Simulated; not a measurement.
Ge:
```
CELL_PARAMETERS angstrom
      0.00000     2.88084     2.88084
      2.88084     0.00000     2.88084
      2.88084     2.88084     0.00000
ATOMIC_POSITIONS crystal
  Ge 0.00000 0.00000 0.00000
  Ge 0.25000 0.25000 0.25000
```

Relaxed with PBE. Special points in fractions of this cell's reciprocal vectors: Γ (0.000, 0.000, 0.000); X (0.500, 0.000, 0.500); U (0.625, 0.250, 0.625); K (0.375, 0.375, 0.750); L (0.500, 0.500, 0.500); W (0.500, 0.250, 0.750).

Q: List the band energies nearest the Fermi level at these points for plane-wave PAW PBE with spin–orbit coupling.

A: In eV from the Fermi level; about four levels below and three above (degenerate sets whole), none deeper than 8.9 eV; points with the same levels are listed once.

```tsv
k	below	above
Γ	-0.46 -0.46 -0.20 -0.20	0.09 0.09 0.09 0.09
X	-2.90 -2.90 -2.90 -2.90	0.81 0.81 0.81 0.81
U	-4.06 -4.06 -2.48 -2.48	1.18 1.18 3.96 3.96
L	-1.42 -1.42 -1.24 -1.24	0.02 0.02 3.66 3.66
W	-3.69 -3.69 -3.62 -3.62	4.02 4.02 4.16 4.16
```

Space group Fd-3m (diamond). Symmetry was held in the PBE relaxation. The measured gap is 0.79 eV (static lattice; measured zero-point renormalisation of 52 meV added back; as given in Anna Miglio, Véronique Brousseau-Couture, Emile Godbout et al., npj Computational Materials (2020), arXiv:2011.12765), which this level misses. The Fermi level of a semimetal is unsure by some 0.05 eV on such meshes.

Potentials: the earlier of the program's two PAW sets.
